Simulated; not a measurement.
# AlH₃O (singlet): PBE0, B3LYP over a scan of the distance Al1–O2, cc-pVDZ, part 2 of 2

Gaussian basis; cc-pVDZ, all electrons in the functionals.

### Step 14. B3LYP, 1.515 Å

Contents of in.yaml:

```yaml
crystal:
  periodic: [false, false, false]
  atoms:
    - {symbol: Al, position_ang: [0.000000, 0.000000, 0.547460]}
    - {symbol: O, position_ang: [0.000000, 0.000000, -0.967540]}
    - {symbol: H, position_ang: [0.000000, 1.386849, 1.307471]}
    - {symbol: H, position_ang: [0.000000, -1.386849, 1.307471]}
    - {symbol: H, position_ang: [0.000000, 0.000000, -1.911765]}
basis:
  gaussian: {orbitals: cc-pVDZ}
hamiltonian: {xc: {name: B3LYP}}
```

The run is started by

```
dft run in.yaml --threads 1 --pin off --events-out ev --progress --plain --max-ram 2393MiB
```

Log, shortened:

```text
Functional definition: B3LYP
  name "B3LYP"
  cite "Stephens, Devlin, Chabalowski & Frisch, J. Phys. Chem. 98, 11623 (1994) doi:10.1021/j100096a001"
  cite "Becke, Phys. Rev. A 38, 3098 (1988) doi:10.1103/PhysRevA.38.3098"
  cite "Lee, Yang & Parr, Phys. Rev. B 37, 785 (1988) doi:10.1103/PhysRevB.37.785"
  cite "Vosko, Wilk & Nusair, Can. J. Phys. 58, 1200 (1980) doi:10.1139/p80-159"
[...]
437 factors; integrals over basis functions are off by at most 1.4e-3 eV
[...]
mean field -8693.50069927 eV, -319.4802580318 hartree, gradient 5.1e-5 eV, S^2 0.000000; 0 other end points of the search recorded, 0 dependent functions left out
reference -8693.50091710 eV, -319.4802660368 hartree; 12, 12 occupied and 35, 35 virtual orbitals, 437 factors
Total energy: -8693.50091710 eV, -319.4802660368 hartree
```

Wall time 0.57 s (1 thread of Arm Neoverse V2, shared host).

### Step 15. B3LYP, 1.656 Å

Contents of in.yaml:

```yaml
crystal:
  periodic: [false, false, false]
  atoms:
    - {symbol: Al, position_ang: [0.000000, 0.000000, 0.599556]}
    - {symbol: O, position_ang: [0.000000, 0.000000, -1.056365]}
    - {symbol: H, position_ang: [0.000000, 1.386849, 1.359567]}
    - {symbol: H, position_ang: [0.000000, -1.386849, 1.359567]}
    - {symbol: H, position_ang: [0.000000, 0.000000, -2.000590]}
basis:
  gaussian: {orbitals: cc-pVDZ}
hamiltonian: {xc: {name: B3LYP}}
```

Launched as before.

Log, shortened:

```text
Functional definition: B3LYP
  name "B3LYP"
  cite "Stephens, Devlin, Chabalowski & Frisch, J. Phys. Chem. 98, 11623 (1994) doi:10.1021/j100096a001"
  cite "Becke, Phys. Rev. A 38, 3098 (1988) doi:10.1103/PhysRevA.38.3098"
  cite "Lee, Yang & Parr, Phys. Rev. B 37, 785 (1988) doi:10.1103/PhysRevB.37.785"
  cite "Vosko, Wilk & Nusair, Can. J. Phys. 58, 1200 (1980) doi:10.1139/p80-159"
[...]
437 factors; integrals over basis functions are off by at most 1.4e-3 eV
[...]
mean field -8694.10397507 eV, -319.5024280084 hartree, gradient 1.2e-5 eV, S^2 0.000000; 0 other end points of the search recorded, 0 dependent functions left out
reference -8694.10419420 eV, -319.5024360615 hartree; 12, 12 occupied and 35, 35 virtual orbitals, 437 factors
Total energy: -8694.10419420 eV, -319.5024360615 hartree
```

Run time: 0.57 s. Hardware: 1 thread of Arm Neoverse V2, shared host.

### Step 16. B3LYP, 1.829 Å

Contents of in.yaml:

```yaml
crystal:
  periodic: [false, false, false]
  atoms:
    - {symbol: Al, position_ang: [0.000000, 0.000000, 0.663541]}
    - {symbol: O, position_ang: [0.000000, 0.000000, -1.165459]}
    - {symbol: H, position_ang: [0.000000, 1.386849, 1.423552]}
    - {symbol: H, position_ang: [0.000000, -1.386849, 1.423552]}
    - {symbol: H, position_ang: [0.000000, 0.000000, -2.109684]}
basis:
  gaussian: {orbitals: cc-pVDZ}
hamiltonian: {xc: {name: B3LYP}}
```

The command is unchanged.

Log, shortened:

```text
Functional definition: B3LYP
  name "B3LYP"
  cite "Stephens, Devlin, Chabalowski & Frisch, J. Phys. Chem. 98, 11623 (1994) doi:10.1021/j100096a001"
  cite "Becke, Phys. Rev. A 38, 3098 (1988) doi:10.1103/PhysRevA.38.3098"
  cite "Lee, Yang & Parr, Phys. Rev. B 37, 785 (1988) doi:10.1103/PhysRevB.37.785"
  cite "Vosko, Wilk & Nusair, Can. J. Phys. 58, 1200 (1980) doi:10.1139/p80-159"
[...]
437 factors; integrals over basis functions are off by at most 1.4e-3 eV
[...]
mean field -8693.88911492 eV, -319.4945320438 hartree, gradient 1.5e-5 eV, S^2 0.000000; 0 other end points of the search recorded, 0 dependent functions left out
reference -8693.88933489 eV, -319.4945401275 hartree; 12, 12 occupied and 35, 35 virtual orbitals, 437 factors
Total energy: -8693.88933489 eV, -319.4945401275 hartree
```

Run time: 0.6 s. Hardware: 1 thread of Arm Neoverse V2, shared host.

From 1.656 Å: +20.7 kJ/mol.

### Step 17. B3LYP, 2.045 Å

Contents of in.yaml:

```yaml
crystal:
  periodic: [false, false, false]
  atoms:
    - {symbol: Al, position_ang: [0.000000, 0.000000, 0.743394]}
    - {symbol: O, position_ang: [0.000000, 0.000000, -1.301606]}
    - {symbol: H, position_ang: [0.000000, 1.386849, 1.503405]}
    - {symbol: H, position_ang: [0.000000, -1.386849, 1.503405]}
    - {symbol: H, position_ang: [0.000000, 0.000000, -2.245831]}
basis:
  gaussian: {orbitals: cc-pVDZ}
hamiltonian: {xc: {name: B3LYP}}
```

Launched as before.

Log, shortened:

```text
Functional definition: B3LYP
  name "B3LYP"
  cite "Stephens, Devlin, Chabalowski & Frisch, J. Phys. Chem. 98, 11623 (1994) doi:10.1021/j100096a001"
  cite "Becke, Phys. Rev. A 38, 3098 (1988) doi:10.1103/PhysRevA.38.3098"
  cite "Lee, Yang & Parr, Phys. Rev. B 37, 785 (1988) doi:10.1103/PhysRevB.37.785"
  cite "Vosko, Wilk & Nusair, Can. J. Phys. 58, 1200 (1980) doi:10.1139/p80-159"
[...]
437 factors; integrals over basis functions are off by at most 1.4e-3 eV
[...]
mean field -8692.99597570 eV, -319.4617097828 hartree, gradient 4.7e-5 eV, S^2 0.000000; 0 other end points of the search recorded, 0 dependent functions left out
reference -8692.99619653 eV, -319.4617178982 hartree; 12, 12 occupied and 35, 35 virtual orbitals, 437 factors
Total energy: -8692.99619653 eV, -319.4617178982 hartree
```

Wall time 0.57 s (1 thread of Arm Neoverse V2, shared host).

From 1.656 Å: +106.9 kJ/mol.

### Step 18. B3LYP, 2.317 Å

Contents of in.yaml:

```yaml
crystal:
  periodic: [false, false, false]
  atoms:
    - {symbol: Al, position_ang: [0.000000, 0.000000, 0.843948]}
    - {symbol: O, position_ang: [0.000000, 0.000000, -1.473052]}
    - {symbol: H, position_ang: [0.000000, 1.386849, 1.603959]}
    - {symbol: H, position_ang: [0.000000, -1.386849, 1.603959]}
    - {symbol: H, position_ang: [0.000000, 0.000000, -2.417277]}
basis:
  gaussian: {orbitals: cc-pVDZ}
hamiltonian: {xc: {name: B3LYP}}
```

Launched as before.

Log, shortened:

```text
Functional definition: B3LYP
  name "B3LYP"
  cite "Stephens, Devlin, Chabalowski & Frisch, J. Phys. Chem. 98, 11623 (1994) doi:10.1021/j100096a001"
  cite "Becke, Phys. Rev. A 38, 3098 (1988) doi:10.1103/PhysRevA.38.3098"
  cite "Lee, Yang & Parr, Phys. Rev. B 37, 785 (1988) doi:10.1103/PhysRevB.37.785"
  cite "Vosko, Wilk & Nusair, Can. J. Phys. 58, 1200 (1980) doi:10.1139/p80-159"
[...]
440 factors; integrals over basis functions are off by at most 9.9e-4 eV
[...]
mean field -8691.63337356 eV, -319.4116350775 hartree, gradient 5.4e-5 eV, S^2 0.000000; 0 other end points of the search recorded, 0 dependent functions left out
reference -8691.63359657 eV, -319.4116432730 hartree; 12, 12 occupied and 35, 35 virtual orbitals, 440 factors
Total energy: -8691.63359657 eV, -319.4116432730 hartree
```

Wall time 0.57 s (1 thread of Arm Neoverse V2, shared host).

From 1.656 Å: +238.4 kJ/mol.

### Step 19. B3LYP, 2.669 Å

Contents of in.yaml:

```yaml
crystal:
  periodic: [false, false, false]
  atoms:
    - {symbol: Al, position_ang: [0.000000, 0.000000, 0.974078]}
    - {symbol: O, position_ang: [0.000000, 0.000000, -1.694922]}
    - {symbol: H, position_ang: [0.000000, 1.386849, 1.734089]}
    - {symbol: H, position_ang: [0.000000, -1.386849, 1.734089]}
    - {symbol: H, position_ang: [0.000000, 0.000000, -2.639147]}
basis:
  gaussian: {orbitals: cc-pVDZ}
magnetization: {spin_polarized: true, initial_magnetization: 0}
hamiltonian: {xc: {name: B3LYP}}
```

The command is unchanged.

Log, shortened:

```text
Functional definition: B3LYP
  name "B3LYP"
  cite "Stephens, Devlin, Chabalowski & Frisch, J. Phys. Chem. 98, 11623 (1994) doi:10.1021/j100096a001"
  cite "Becke, Phys. Rev. A 38, 3098 (1988) doi:10.1103/PhysRevA.38.3098"
  cite "Lee, Yang & Parr, Phys. Rev. B 37, 785 (1988) doi:10.1103/PhysRevB.37.785"
  cite "Vosko, Wilk & Nusair, Can. J. Phys. 58, 1200 (1980) doi:10.1139/p80-159"
[...]
439 factors; integrals over basis functions are off by at most 1.0e-3 eV
[...]
mean field -8690.03383982 eV, -319.3528532969 hartree, gradient 1.2e-6 eV, S^2 0.000000; 3 other end points of the search recorded, 0 dependent functions left out
reference -8690.03406780 eV, -319.3528616750 hartree; 12, 12 occupied and 35, 35 virtual orbitals, 439 factors
Total energy: -8690.03406780 eV, -319.3528616750 hartree
```

Wall time 1.5 s (1 thread of Arm Neoverse V2, shared host).

From the report: ⟨S²⟩ of the determinant 0.000 (pure singlet: 0.00).

From 1.656 Å: +392.7 kJ/mol.

### Step 20. B3LYP, 3.034 Å

Contents of in.yaml:

```yaml
crystal:
  periodic: [false, false, false]
  atoms:
    - {symbol: Al, position_ang: [0.000000, 0.000000, 1.109014]}
    - {symbol: O, position_ang: [0.000000, 0.000000, -1.924986]}
    - {symbol: H, position_ang: [0.000000, 1.386849, 1.869025]}
    - {symbol: H, position_ang: [0.000000, -1.386849, 1.869025]}
    - {symbol: H, position_ang: [0.000000, 0.000000, -2.869211]}
basis:
  gaussian: {orbitals: cc-pVDZ}
magnetization: {spin_polarized: true, initial_magnetization: 0}
hamiltonian: {xc: {name: B3LYP}}
```

Launched as before.

Log, shortened:

```text
Functional definition: B3LYP
  name "B3LYP"
  cite "Stephens, Devlin, Chabalowski & Frisch, J. Phys. Chem. 98, 11623 (1994) doi:10.1021/j100096a001"
  cite "Becke, Phys. Rev. A 38, 3098 (1988) doi:10.1103/PhysRevA.38.3098"
  cite "Lee, Yang & Parr, Phys. Rev. B 37, 785 (1988) doi:10.1103/PhysRevB.37.785"
  cite "Vosko, Wilk & Nusair, Can. J. Phys. 58, 1200 (1980) doi:10.1139/p80-159"
[...]
439 factors; integrals over basis functions are off by at most 1.0e-3 eV
[...]
mean field -8689.05130601 eV, -319.3167458454 hartree, gradient 2.7e-6 eV, S^2 0.649708; 20 other end points of the search recorded, 0 dependent functions left out
reference -8689.05154388 eV, -319.3167545870 hartree; 12, 12 occupied and 35, 35 virtual orbitals, 439 factors
Total energy: -8689.05154388 eV, -319.3167545870 hartree
```

Run time: 17 s. Hardware: 1 thread of Arm Neoverse V2, shared host.

From the report: ⟨S²⟩ of the determinant 0.650 (pure singlet: 0.00). The determinant is far from a pure spin state, so its energy mixes those of several spin states (harmless only where they are near-degenerate, as at dissociation).

From 1.656 Å: +487.5 kJ/mol.

### Step 21. B3LYP, 3.590 Å

Contents of in.yaml:

```yaml
crystal:
  periodic: [false, false, false]
  atoms:
    - {symbol: Al, position_ang: [0.000000, 0.000000, 1.314559]}
    - {symbol: O, position_ang: [0.000000, 0.000000, -2.275441]}
    - {symbol: H, position_ang: [0.000000, 1.386849, 2.074570]}
    - {symbol: H, position_ang: [0.000000, -1.386849, 2.074570]}
    - {symbol: H, position_ang: [0.000000, 0.000000, -3.219666]}
basis:
  gaussian: {orbitals: cc-pVDZ}
magnetization: {spin_polarized: true, initial_magnetization: 0}
hamiltonian: {xc: {name: B3LYP}}
```

Same command.

Log, shortened:

```text
Functional definition: B3LYP
  name "B3LYP"
  cite "Stephens, Devlin, Chabalowski & Frisch, J. Phys. Chem. 98, 11623 (1994) doi:10.1021/j100096a001"
  cite "Becke, Phys. Rev. A 38, 3098 (1988) doi:10.1103/PhysRevA.38.3098"
  cite "Lee, Yang & Parr, Phys. Rev. B 37, 785 (1988) doi:10.1103/PhysRevB.37.785"
  cite "Vosko, Wilk & Nusair, Can. J. Phys. 58, 1200 (1980) doi:10.1139/p80-159"
[...]
441 factors; integrals over basis functions are off by at most 1.0e-3 eV
[...]
mean field -8688.89980190 eV, -319.3111781719 hartree, gradient 6.2e-6 eV, S^2 0.920107; 20 other end points of the search recorded, 0 dependent functions left out
reference -8688.90003966 eV, -319.3111869093 hartree; 12, 12 occupied and 35, 35 virtual orbitals, 441 factors
Total energy: -8688.90003966 eV, -319.3111869093 hartree
```

Wall time 21 s (1 thread of Arm Neoverse V2, shared host).

From the report: ⟨S²⟩ of the determinant 0.920 (pure singlet: 0.00). The determinant is far from a pure spin state, so its energy mixes those of several spin states (harmless only where they are near-degenerate, as at dissociation).

From 1.656 Å: +502.1 kJ/mol.

### Step 22. B3LYP, 4.555 Å

Contents of in.yaml:

```yaml
crystal:
  periodic: [false, false, false]
  atoms:
    - {symbol: Al, position_ang: [0.000000, 0.000000, 1.671307]}
    - {symbol: O, position_ang: [0.000000, 0.000000, -2.883693]}
    - {symbol: H, position_ang: [0.000000, 1.386849, 2.431318]}
    - {symbol: H, position_ang: [0.000000, -1.386849, 2.431318]}
    - {symbol: H, position_ang: [0.000000, 0.000000, -3.827918]}
basis:
  gaussian: {orbitals: cc-pVDZ}
magnetization: {spin_polarized: true, initial_magnetization: 0}
hamiltonian: {xc: {name: B3LYP}}
```

Launched as before.

Log, shortened:

```text
Functional definition: B3LYP
  name "B3LYP"
  cite "Stephens, Devlin, Chabalowski & Frisch, J. Phys. Chem. 98, 11623 (1994) doi:10.1021/j100096a001"
  cite "Becke, Phys. Rev. A 38, 3098 (1988) doi:10.1103/PhysRevA.38.3098"
  cite "Lee, Yang & Parr, Phys. Rev. B 37, 785 (1988) doi:10.1103/PhysRevB.37.785"
  cite "Vosko, Wilk & Nusair, Can. J. Phys. 58, 1200 (1980) doi:10.1139/p80-159"
[...]
441 factors; integrals over basis functions are off by at most 1.0e-3 eV
[...]
mean field -8688.87704845 eV, -319.3103419980 hartree, gradient 5.4e-6 eV, S^2 1.003004; 10 other end points of the search recorded, 0 dependent functions left out
reference -8688.87731223 eV, -319.3103516919 hartree; 12, 12 occupied and 35, 35 virtual orbitals, 441 factors
Total energy: -8688.87731223 eV, -319.3103516919 hartree
```

Wall time 14 s (1 thread of Arm Neoverse V2, shared host).

From the report: ⟨S²⟩ of the determinant 1.003 (pure singlet: 0.00). The determinant is far from a pure spin state, so its energy mixes those of several spin states (harmless only where they are near-degenerate, as at dissociation).

From 1.656 Å: +504.3 kJ/mol.

### Step 23. B3LYP, 5.618 Å

Contents of in.yaml:

```yaml
crystal:
  periodic: [false, false, false]
  atoms:
    - {symbol: Al, position_ang: [0.000000, 0.000000, 2.064284]}
    - {symbol: O, position_ang: [0.000000, 0.000000, -3.553716]}
    - {symbol: H, position_ang: [0.000000, 1.386849, 2.824295]}
    - {symbol: H, position_ang: [0.000000, -1.386849, 2.824295]}
    - {symbol: H, position_ang: [0.000000, 0.000000, -4.497941]}
basis:
  gaussian: {orbitals: cc-pVDZ}
magnetization: {spin_polarized: true, initial_magnetization: 0}
hamiltonian: {xc: {name: B3LYP}}
```

Launched as before.

Log, shortened:

```text
Functional definition: B3LYP
  name "B3LYP"
  cite "Stephens, Devlin, Chabalowski & Frisch, J. Phys. Chem. 98, 11623 (1994) doi:10.1021/j100096a001"
  cite "Becke, Phys. Rev. A 38, 3098 (1988) doi:10.1103/PhysRevA.38.3098"
  cite "Lee, Yang & Parr, Phys. Rev. B 37, 785 (1988) doi:10.1103/PhysRevB.37.785"
  cite "Vosko, Wilk & Nusair, Can. J. Phys. 58, 1200 (1980) doi:10.1139/p80-159"
[...]
441 factors; integrals over basis functions are off by at most 1.0e-3 eV
[...]
mean field -8688.86996434 eV, -319.3100816618 hartree, gradient 1.9e-6 eV, S^2 1.002996; 9 other end points of the search recorded, 0 dependent functions left out
reference -8688.87023240 eV, -319.3100915130 hartree; 12, 12 occupied and 35, 35 virtual orbitals, 441 factors
Total energy: -8688.87023240 eV, -319.3100915130 hartree
```

It took 14 s on 1 thread of Arm Neoverse V2, shared host.

From the report: ⟨S²⟩ of the determinant 1.003 (pure singlet: 0.00). The determinant is far from a pure spin state, so its energy mixes those of several spin states (harmless only where they are near-degenerate, as at dissociation).

From 1.656 Å: +505.0 kJ/mol.

### Step 24. The comparison

The yardstick is RCCSDT(Q), where the cluster series has nearly closed. It comes from earlier runs at the same points. Energies in kJ/mol, counted from 1.656 Å; blanks weren't run or aren't comparable.

| level | 1.304 Å | 1.515 Å | 1.656 Å | 1.829 Å | 2.045 Å | 2.317 Å | 2.669 Å | 3.034 Å | 3.590 Å | 4.555 Å | 5.618 Å |
| --- | --- | --- | --- | --- | --- | --- | --- | --- | --- | --- | --- |
| RCCSDT(Q) | 448.8 | 61.2 | 0.0 | 19.4 | 106.5 | 242.1 |  |  |  |  |  |
| PBE0 | 431.5 | 57.3 | 0.0 | 21.9 | 109.7 | 243.4 | 401.1 | 491.7 | 496.1 | 495.5 | 496.1 |
| B3LYP | 433.4 | 58.2 | 0.0 | 20.7 | 106.9 | 238.4 | 392.7 | 487.5 | 502.1 | 504.3 | 505.0 |

Largest miss and mean time a point (RCCSDT(Q) took 12 s a point; shared hosts):

| level | largest miss (kJ/mol) | where | time a point |
| --- | --- | --- | --- |
| PBE0 | -17.3 | 1.304 Å | 6.2 s |
| B3LYP | -15.4 | 1.304 Å | 6.4 s |

### Step 25. Outcome

The summary covers parts 1 to 2.

| quantity | value |
| --- | --- |
| span of the RCCSDT(Q) curve (points where it is known) | 448.8 kJ/mol |
| largest miss, PBE0 | -17.3 kJ/mol (1.304 Å) |
| largest miss, B3LYP | -15.4 kJ/mol (1.304 Å) |

Misses are known at 5 of 10 points at best, and only functionals with that many are ranked. Of the functionals, B3LYP keep the smallest largest miss at the points compared (at most 15.4 kJ/mol) and PBE0 strays most (17.3 kJ/mol, at 1.304 Å). PBE0, B3LYP clearly break the spin symmetry at some points (⟨S²⟩ up to 1.00 above the pure value), so energy there is bought with a mixed spin. Functionals and the yardstick converge differently with the basis, so part of each miss in cc-pVDZ is the basis. The program flags that the yardstick's amplitudes may have other solutions at some points.
